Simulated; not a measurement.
Cr (bcc (W type)): measured values beside static-lattice DFT from the program (plane waves, PAW), each functional on its own relaxed cell.

Basis and source of the measured values:
- a, V: static lattice; 0 K; corrected for temperature and zero-point phonon effects; as given in H. Levämäki, M. P. J. Punkkinen, K. Kokko et al., Physical Review B (2014), arXiv:1402.3671
- B₀: static lattice; 0 K; corrected for temperature and zero-point phonon effects; sources disagree; as given in H. Levämäki, M. P. J. Punkkinen, K. Kokko et al., Physical Review B (2014), arXiv:1402.3671
- C11, C12, C44: 0 K or low temperature; 4 K; as given in Baptiste Bienvenu, Chu Chun Fu, Emmanuel Clouet, Acta Materialia (2020), arXiv:2105.09651

```tsv
quantity	measured	LDA	PBE	PBE+D3(BJ)	PBEsol	r²SCAN	r²SCAN+D4
a (Å)	2.877	2.788	…	2.832	2.814	2.959	2.945
V (Å³/atom)	11.91	10.84	…	11.36	11.14	12.96	12.78
B₀ (GPa)	194	301	…	–	282	108	113
C11 (GPa)	394	566	–	–	534	–	–
C12 (GPa)	88.0	168	–	–	156	–	–
C44 (GPa)	104	103	–	–	105	–	–
```

Q: Some entries are withheld; supply them.

A: 
- a (Å), PBE: 2.866
- V (Å³/atom), PBE: 11.77
- B₀ (GPa), PBE: 181

Errors where the measurement is reduced to the static lattice: a: LDA -3.1 %, PBE -0.4 %, PBE+D3(BJ) -1.6 %, PBEsol -2.2 %, r²SCAN 2.9 %, r²SCAN+D4 2.4 %; V: LDA -9.0 %, PBE -1.2 %, PBE+D3(BJ) -4.6 %, PBEsol -6.4 %, r²SCAN 8.8 %, r²SCAN+D4 7.3 %.

Where the basis is not the static lattice, differences also hold thermal and zero-point effects, which the calculations leave out.

Spin orders computed, not proven ground states: Cr, bcc (W type) with PBE antiferromagnetic; Cr, bcc (W type) with PBE+D3(BJ) antiferromagnetic; Cr, bcc (W type) with r²SCAN antiferromagnetic; Cr, bcc (W type) with r²SCAN+D4 antiferromagnetic. Began spin-polarised and lost the moments: Cr, bcc (W type) with LDA; Cr, bcc (W type) with PBEsol. All cells were relaxed under the symmetry of their starts (and spin orders); stability against distortions was not tested throughout.

Potentials: the later of the program's two PAW sets.

The program is a plane-wave DFT code.
